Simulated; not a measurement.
Question: MgF2 (rutile, P4_2/mnm) is relaxed with the unnamed program at the LDA level (PAW). What lattice parameters of the conventional cell result?

Answer: a = 4.556 Å, c = 3.012 Å.

These are the values of the symmetrised cell.

Question: Give the free coordinates with the occupied sites.

Answer: In one choice of origin and axes:

| atom | site | symmetry | x | y | z |
|---|---|---|---|---|---|
| Mg | 2a | m.mm | 0.0000 | 0.0000 | 0.0000 |
| F | 4f | m.2m | 0.3030 | 0.3030 | 0.0000 |

Question: Is it a metal or does it have a gap at this level?

Answer: A gap of 7.09 eV, direct.

Measured, for comparison: gap (eV) 12.40 [temperature not stated; as given in Andrés Aguado, Andrés Ayuela, José M. López et al., Journal of the Physical Society of Japan (1999), arXiv:cond-mat/9901145] against 7.09. The calculation is for a static lattice.

The LDA relaxation kept the symmetry of its start.

Potentials: the later of the program's two PAW sets.
